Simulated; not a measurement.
**P2+ (doublet): correlated methods under varied settings**

Aim: run P2+ (doublet) at one geometry under a spread of methods and options, and see what each costs and gives.

The runs use an electronic-structure code, Gaussian basis; the settings change from run to run.

7 further runs of the same task are left out: 2 that didn't finish, 5 set aside as unsound or not needed.

## 1. The system

The geometry is a PBE0/def2-TZVP stationary point (not a proven minimum).

2 atoms, charge 1, spin multiplicity 2.

Atoms are counted from 1 here; the program's logs count them from 0.

Bond lengths: P1–P2 1.966 Å.

## 2. CCSD(T) on ROHF/def2-SVP

File in.yaml:

```yaml
crystal:
  periodic: [false, false, false]
  atoms:
    - {symbol: P, position_ang: [0.000000, 0.000000, 0.000000]}
    - {symbol: P, position_ang: [0.000000, 0.000000, 1.965600]}
basis:
  gaussian: {orbitals: def2-SVP, point_charges: [{charge: 1.00, position_ang: [3.151, 0.134, 0.242]}]}
total_charge: 1
magnetization: {spin_polarized: false, initial_magnetization: 1}
correlation: {method: ccsd_t, electrons: outside_noble_gas}
scf: {omitted_lower_state_checks: [cluster_reference]}
```

The run is started by

```sh
> dft run in.yaml --threads 1 --pin off --events-out ev --progress --plain --max-ram 2393MiB
```

The log of the run:

```text
Functional definition: HF
  name "HF"
  cite "Fock, Z. Phys. 61, 126 (1930) doi:10.1007/BF01340294"
  parent pbe
  exchange = exact_x
  correlation = 0
these checks for a lower state are left out or cut short: cluster_reference
318 factors; integrals over basis functions are off by at most 1.5e-3 eV
mean field evaluation 1: about -18522.8540 eV, gradient 9.5e0 eV
mean field evaluation 2: about -18522.8581 eV, gradient 9.5e0 eV
mean field evaluation 4: about -18523.3602 eV, gradient 2.8e0 eV
mean field evaluation 8: about -18523.7564 eV, gradient 8.1e-1 eV
mean field evaluation 16: about -18523.9651 eV, gradient 3.0e-1 eV
mean field evaluation 32: about -18524.3230 eV, gradient 1.1e-1 eV
mean field -18524.32319211 eV, -680.7563210728 hartree, gradient 1.2e-6 eV, S^2 0.750000; 8 other end points of the search recorded, 0 dependent functions left out
10 core orbitals not correlated: weight in the atoms' cores, before any rotation towards them, 1.000 or more for the frozen orbitals, at most 0.000 for the correlated occupied ones
reference -18524.32319211 eV, -680.7563210728 hartree; 5, 4 occupied and 21, 22 virtual orbitals, 318 factors
second order -5.04950415 eV of doubles, -0.03685915 eV of singles
cycle   1  -5.55852703 eV  change   -4.7e-1 eV  update   8.0e-2
cycle   2  -5.83017316 eV  change   -2.7e-1 eV  update   2.9e-2
cycle   3  -5.87116554 eV  change   -4.1e-2 eV  update   1.1e-2
cycle   4  -5.87349258 eV  change   -2.3e-3 eV  update   3.6e-3
cycle   5  -5.87378024 eV  change   -2.9e-4 eV  update   1.3e-3
cycle   6  -5.87352602 eV  change    2.5e-4 eV  update   6.3e-4
cycle   7  -5.87362794 eV  change   -1.0e-4 eV  update   3.2e-4
cycle   8  -5.87363838 eV  change   -1.0e-5 eV  update   1.3e-4
cycle   9  -5.87361072 eV  change    2.8e-5 eV  update   4.4e-5
cycle  10  -5.87361735 eV  change   -6.6e-6 eV  update   1.7e-5
cycle  11  -5.87361864 eV  change   -1.3e-6 eV  update   7.6e-6
perturbative correction -0.30667313 eV, -0.0112700296 hartree
Total energy: -18530.50348388 eV, -680.9834426062 hartree
Checks for a lower state left out: cluster_reference
```

Wall time 0.87 s (1 thread of Arm Neoverse V1, shared host).

From the report: correlation -6.1803 eV; T1 0.019; largest double amplitude 0.15.

## 3. CISD/def2-SVPD

File in.yaml:

```yaml
crystal:
  periodic: [false, false, false]
  atoms:
    - {symbol: P, position_ang: [0.000000, 0.000000, 0.000000]}
    - {symbol: P, position_ang: [0.000000, 0.000000, 1.965600]}
basis:
  gaussian: {orbitals: def2-SVPD}
total_charge: 1
magnetization: {spin_polarized: false, initial_magnetization: 1}
correlation: {active_space: {ras: {orbitals: [4, 1, 33], electrons: 9, max_holes: 2, max_particles: 2}, fixed_orbitals: true}}
scf: {lower_state_search: light}
output: {forces: true}
```

Same command.

The log of the run:

```text
Functional definition: HF
  name "HF"
  cite "Fock, Z. Phys. 61, 126 (1930) doi:10.1007/BF01340294"
  parent pbe
  exchange = exact_x
  correlation = 0
430 factors; integrals over basis functions are off by at most 1.1e-3 eV
mean field evaluation 1: about -18526.8150 eV, gradient 8.0e0 eV
mean field evaluation 2: about -18526.8378 eV, gradient 8.0e0 eV
mean field evaluation 4: about -18527.1793 eV, gradient 6.1e-1 eV
mean field evaluation 8: about -18527.1840 eV, gradient 1.1e-1 eV
mean field evaluation 16: about -18527.2909 eV, gradient 8.2e-1 eV
mean field evaluation 32: about -18528.2885 eV, gradient 3.9e0 eV
mean field evaluation 64: about -18528.3276 eV, gradient 1.7e0 eV
mean field -18528.43926560 eV, -680.9075839837 hartree, gradient 2.9e-6 eV, S^2 0.750000; 9 other end points of the search recorded, 0 dependent functions left out
reference -18528.43926560 eV, -680.9075839837 hartree; 15, 14 occupied and 33, 34 virtual orbitals, 430 factors
state -18534.03211490 eV, -681.1131174044 hartree
the calculation of the forces begins
Total energy: -18534.03211490 eV, -681.1131174044 hartree
Atom 0 at     0.000000     0.000000     0.000000 Å, force    -0.000000     0.000000    -0.576632 eV/Å
Atom 1 at     0.000000     0.000000     1.965600 Å, force     0.000000    -0.000000     0.576632 eV/Å
Dipole moment:    -0.000000     0.000000    -0.000000 e Å
```

Run time: 3.2 s. Hardware: 1 thread of Arm Neoverse V1, shared host.

From the report: 6,336 determinants.

## 4. CASCI(9,6)/6-31G*

File in.yaml:

```yaml
crystal:
  periodic: [false, false, false]
  atoms:
    - {symbol: P, position_ang: [0.000000, 0.000000, 0.000000]}
    - {symbol: P, position_ang: [0.000000, 0.000000, 1.965600]}
basis:
  gaussian: {orbitals: "6-31G*"}
total_charge: 1
magnetization: {spin_polarized: false, initial_magnetization: 1}
correlation: {active_space: {window: {electrons: 9, orbitals: 6}, fixed_orbitals: true, states: [{multiplicity: 2, weights: [0.5, 1, 1, 0.5]}]}}
scf: {lower_state_search: off}
output: {forces: true}
```

Launched as before.

The log of the run:

```text
Functional definition: HF
  name "HF"
  cite "Fock, Z. Phys. 61, 126 (1930) doi:10.1007/BF01340294"
  parent pbe
  exchange = exact_x
  correlation = 0
these checks for a lower state are left out or cut short: starts, cluster_reference, orbital_swaps, neighbouring_geometries, increment
587 factors; integrals over basis functions are off by at most 6.8e-8 eV
mean field evaluation 1: about -18531.5030 eV, gradient 8.1e0 eV
mean field evaluation 2: about -18531.5443 eV, gradient 8.1e0 eV
mean field evaluation 4: about -18531.8495 eV, gradient 5.4e-1 eV
mean field evaluation 8: about -18531.8531 eV, gradient 1.7e-2 eV
mean field evaluation 16: about -18531.9560 eV, gradient 7.6e-1 eV
mean field -18533.03059832 eV, -681.0763123488 hartree, gradient 1.5e-6 eV, S^2 0.750000; 1 other end points of the search recorded, 0 dependent functions left out
reference -18533.03059832 eV, -681.0763123488 hartree; 15, 14 occupied and 23, 24 virtual orbitals, 587 factors
state -18533.70010515 eV, -681.1009162712 hartree
state -18533.31066204 eV, -681.0866045010 hartree
state -18532.78622689 eV, -681.0673318647 hartree
state -18530.32995274 eV, -680.9770654544 hartree
the calculation of the forces begins
Total energy: -18532.70397263 eV, -681.0643090761 hartree
Atom 0 at     0.000000     0.000000     0.000000 Å, force    -0.000000     0.000000     0.103563 eV/Å
Atom 1 at     0.000000     0.000000     1.965600 Å, force     0.000000    -0.000000    -0.103563 eV/Å
Dipole moment:     0.000000    -0.000000    -0.000000 e Å
Checks for a lower state left out: starts, cluster_reference, orbital_swaps, neighbouring_geometries, increment
```

Wall time 0.81 s (1 thread of Arm Neoverse V1, shared host).

From the report: 22 determinants; active occupations (of the averaged states) 2.00, 1.98, 1.67, 1.67, 1.45, 0.23.

## 5. CCSDT(Q)/B/cc-pVDZ

File in.yaml:

```yaml
crystal:
  periodic: [false, false, false]
  atoms:
    - {symbol: P, position_ang: [0.000000, 0.000000, 0.000000]}
    - {symbol: P, position_ang: [0.000000, 0.000000, 1.965600]}
basis:
  gaussian: {orbitals: cc-pVDZ}
total_charge: 1
magnetization: {spin_polarized: false, initial_magnetization: 1}
hamiltonian: {xc: {name: PBE}}
correlation: {method: ccsdt_q_b, electrons: outside_noble_gas}
```

The command is unchanged.

The log of the run:

```text
Functional definition: PBE
  name "PBE"
  cite "Perdew, Burke & Ernzerhof, Phys. Rev. Lett. 77, 3865 (1996) doi:10.1103/PhysRevLett.77.3865"
  parent pbe
  parameter kappa = 0.804
  parameter beta = 0.06672455060314922
  exchange = pbe_x(kappa = kappa, mu = beta*pi^2/3)
  correlation = pbe_c(beta = beta)
653 factors; integrals over basis functions are off by at most 1.4e-7 eV
mean field evaluation 1: about -18556.9690 eV, gradient 1.7e1 eV
mean field evaluation 2: about -18556.9649 eV, gradient 1.7e1 eV
mean field evaluation 4: about -18557.6651 eV, gradient 6.7e0 eV
mean field evaluation 8: about -18558.1394 eV, gradient 2.8e0 eV
mean field evaluation 16: about -18558.1810 eV, gradient 1.2e-5 eV
mean field evaluation 32: about -18558.1810 eV, gradient 6.2e-6 eV
mean field evaluation 64: about -18558.1042 eV, gradient 5.1e-1 eV
mean field -18558.18103270 eV, -682.0005737648 hartree, gradient 1.7e-6 eV, S^2 0.750000; 9 other end points of the search recorded, 0 dependent functions left out
mean field evaluation 96: about -18533.4139 eV, gradient 4.8e-1 eV
mean field evaluation 128: about -18534.4006 eV, gradient 7.1e-1 eV
mean field evaluation 160: about -18534.0313 eV, gradient 2.3e-3 eV
mean field evaluation 192: about -18532.6851 eV, gradient 1.3e0 eV
10 core orbitals not correlated: weight in the atoms' cores, before any rotation towards them, 1.000 or more for the frozen orbitals, at most 0.000 for the correlated occupied ones
reference -18533.85458997 eV, -681.1065934834 hartree; 5, 4 occupied and 21, 22 virtual orbitals, 653 factors
second order -5.44942854 eV of doubles, -0.27494691 eV of singles
cycle   1  -5.89470298 eV  change   -1.8e-1 eV  update   1.0e-1
cycle   2  -6.28842624 eV  change   -3.9e-1 eV  update   5.3e-2
cycle   3  -6.56726138 eV  change   -2.8e-1 eV  update   2.3e-2
cycle   4  -6.55085514 eV  change    1.6e-2 eV  update   6.8e-3
cycle   5  -6.55480886 eV  change   -4.0e-3 eV  update   3.3e-3
cycle   6  -6.55802352 eV  change   -3.2e-3 eV  update   1.4e-3
cycle   7  -6.55722489 eV  change    8.0e-4 eV  update   5.2e-4
cycle   8  -6.55704970 eV  change    1.8e-4 eV  update   2.3e-4
cycle   9  -6.55709436 eV  change   -4.5e-5 eV  update   8.1e-5
cycle  10  -6.55704180 eV  change    5.3e-5 eV  update   3.5e-5
cycle  11  -6.55705901 eV  change   -1.7e-5 eV  update   1.6e-5
cycle  12  -6.55707093 eV  change   -1.2e-5 eV  update   7.1e-6
cycle  13  -6.55707792 eV  change   -7.0e-6 eV  update   3.1e-6
cycle  14  -6.55708026 eV  change   -2.3e-6 eV  update   1.4e-6
cycle  15  -6.55708031 eV  change   -4.9e-8 eV  update   6.2e-7
perturbative correction -0.03818917 eV, -0.0014034263 hartree
Total energy: -18540.44985945 eV, -681.3489651665 hartree
```

It took 11 s on 1 thread of Arm Neoverse V1, shared host.

From the report: correlation -6.5953 eV; T1 0.016; largest double amplitude 0.17. The orbitals are Kohn-Sham ones, so correlation energy and T1 don't compare with those on Hartree-Fock orbitals.

## 6. CCSDT on ROHF/6-31G

File in.yaml:

```yaml
crystal:
  periodic: [false, false, false]
  atoms:
    - {symbol: P, position_ang: [0.000000, 0.000000, 0.000000]}
    - {symbol: P, position_ang: [0.000000, 0.000000, 1.965600]}
basis:
  gaussian: {orbitals: 6-31G, point_charges: [{charge: -0.50, position_ang: [3.528, 0.379, 0.637]}]}
total_charge: 1
magnetization: {spin_polarized: false, initial_magnetization: 1}
correlation: {method: ccsdt, electrons: valence}
scf: {lower_state_search: light}
```

The command is unchanged.

The log of the run:

```text
Functional definition: HF
  name "HF"
  cite "Fock, Z. Phys. 61, 126 (1930) doi:10.1007/BF01340294"
  parent pbe
  exchange = exact_x
  correlation = 0
490 factors; integrals over basis functions are off by at most 3.1e-8 eV
mean field evaluation 1: about -18532.2859 eV, gradient 3.4e0 eV
mean field evaluation 2: about -18532.2937 eV, gradient 3.4e0 eV
mean field evaluation 4: about -18532.5563 eV, gradient 1.8e0 eV
mean field evaluation 8: about -18533.0440 eV, gradient 3.8e-1 eV
mean field evaluation 16: about -18533.0619 eV, gradient 2.9e-6 eV
mean field evaluation 32: about -18533.0596 eV, gradient 2.5e-1 eV
mean field evaluation 64: about -18532.9117 eV, gradient 6.1e-2 eV
mean field evaluation 96: about -18532.1556 eV, gradient 5.0e-4 eV
mean field evaluation 128: about -18532.9154 eV, gradient 1.4e0 eV
mean field evaluation 160: about -18532.9004 eV, gradient 6.0e-2 eV
mean field evaluation 192: about -18529.8120 eV, gradient 3.4e-2 eV
mean field -18533.06194837 eV, -681.0774644421 hartree, gradient 2.9e-6 eV, S^2 0.750000; 13 other end points of the search recorded, 0 dependent functions left out
mean field evaluation 224: about -18533.3325 eV, gradient 2.2e-4 eV
mean field evaluation 256: about -18533.4429 eV, gradient 1.0e-4 eV
mean field evaluation 288: about -18533.0835 eV, gradient 5.5e-2 eV
mean field evaluation 320: about -18533.3127 eV, gradient 1.1e-5 eV
mean field evaluation 352: about -18533.1556 eV, gradient 1.5e-4 eV
mean field evaluation 384: about -18533.3024 eV, gradient 5.8e-2 eV
determinant -18533.06194837 eV, -681.0774644421 hartree, with singles and doubles -18536.41018455 eV, -681.2005098520 hartree
determinant -18532.90945951 eV, -681.0718605798 hartree, with singles and doubles -18536.25657588 eV, -681.1948648377 hartree
determinant -18532.15555919 eV, -681.0441552542 hartree, with singles and doubles -18536.51872918 eV, -681.2044987938 hartree
determinant -18529.81211838 eV, -680.9580353928 hartree, with singles and doubles -18532.28652261 eV, -681.0489680708 hartree
determinant -18533.06194837 eV, -681.0774644421 hartree, with singles and doubles -18536.36346490 eV, -681.1987929366 hartree
determinant -18532.90945951 eV, -681.0718605798 hartree, with singles and doubles -18536.25659457 eV, -681.1948655245 hartree
determinant -18532.15555919 eV, -681.0441552542 hartree, with singles and doubles -18536.54410834 eV, -681.2054314606 hartree
mean field evaluation 416: about -18532.1463 eV, gradient 6.0e-2 eV
unrestricted determinant -18533.44286252 eV, -681.0914627788 hartree, S^2 2.0129
10 core orbitals not correlated: weight in the atoms' cores, before any rotation towards them, 1.000 or more for the frozen orbitals, at most 0.000 for the correlated occupied ones
reference -18532.15555921 eV, -681.0441552549 hartree; 5, 4 occupied and 11, 12 virtual orbitals, 490 factors
second order -4.40342426 eV of doubles, -0.11490519 eV of singles
cycle   1  -3.85710457 eV  change    6.6e-1 eV  update   1.4e-1
cycle   2  -4.28522617 eV  change   -4.3e-1 eV  update   7.0e-2
cycle   3  -4.50685106 eV  change   -2.2e-1 eV  update   3.4e-2
cycle   4  -4.54582789 eV  change   -3.9e-2 eV  update   1.7e-2
cycle   5  -4.55345958 eV  change   -7.6e-3 eV  update   1.2e-2
cycle   6  -4.55383696 eV  change   -3.8e-4 eV  update   1.1e-2
cycle   7  -4.55917723 eV  change   -5.3e-3 eV  update   1.0e-2
cycle   8  -4.58168740 eV  change   -2.3e-2 eV  update   9.0e-3
cycle   9  -4.58098412 eV  change    7.0e-4 eV  update   4.3e-3
cycle  10  -4.58315345 eV  change   -2.2e-3 eV  update   2.2e-3
cycle  11  -4.58482512 eV  change   -1.7e-3 eV  update   1.1e-3
cycle  12  -4.58328092 eV  change    1.5e-3 eV  update   5.7e-4
cycle  13  -4.58419262 eV  change   -9.1e-4 eV  update   3.6e-4
cycle  14  -4.58363998 eV  change    5.5e-4 eV  update   1.8e-4
cycle  15  -4.58378413 eV  change   -1.4e-4 eV  update   9.6e-5
cycle  16  -4.58379507 eV  change   -1.1e-5 eV  update   5.2e-5
cycle  17  -4.58380545 eV  change   -1.0e-5 eV  update   3.1e-5
cycle  18  -4.58381539 eV  change   -9.9e-6 eV  update   2.1e-5
cycle  19  -4.58383925 eV  change   -2.4e-5 eV  update   1.5e-5
cycle  20  -4.58383686 eV  change    2.4e-6 eV  update   9.5e-6
cycle  21  -4.58383193 eV  change    4.9e-6 eV  update   6.1e-6
cycle  22  -4.58383161 eV  change    3.2e-7 eV  update   3.5e-6
cycle  23  -4.58382767 eV  change    3.9e-6 eV  update   1.7e-6
cycle  24  -4.58382753 eV  change    1.4e-7 eV  update   9.7e-7
WARN: the results are in doubt because among natural orbitals full CI differs from the method by -0.081 eV
Total energy: -18536.73938675 eV, -681.2126078097 hartree
In doubt: among natural orbitals full CI differs from the method by -0.081 eV
```

It took 3.7 s on 1 thread of Arm Neoverse V1, shared host.

From the report: correlation -4.5838 eV; T1 0.106; largest double amplitude 0.20. Mind the lines of doubt at the end of the log.

(Continued in part 2 of 2.)
